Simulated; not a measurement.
System: antifluorite Mg2Sn. Method: r²SCAN-D4 (plane waves, PAW).

Run with plane-wave cutoff 560 eV, 10×10×10 k mesh, Fermi–Dirac smearing 0.01 eV, scalar-relativistic PAW data made under PBE.

Computed at the level's own relaxed cell.

**Question.** Predict the band gap, smallest direct gap on the k points sampled and direct gap at Γ.

**Answer.** 
band gap: 0.21 eV
smallest direct gap on the k points sampled: 2.06 eV
direct gap at Γ: 2.07 eV

Measured, for comparison: band gap 0.36 eV (temperature not stated, no zero-point or thermal correction, indirect, Γ–X; as tabulated in Ryu et al. (2019), arXiv:1905.06140).

Spin–orbit coupling is not included.

Static lattice: no zero-point or thermal effects.

Computing time: very roughly 80 core-seconds.
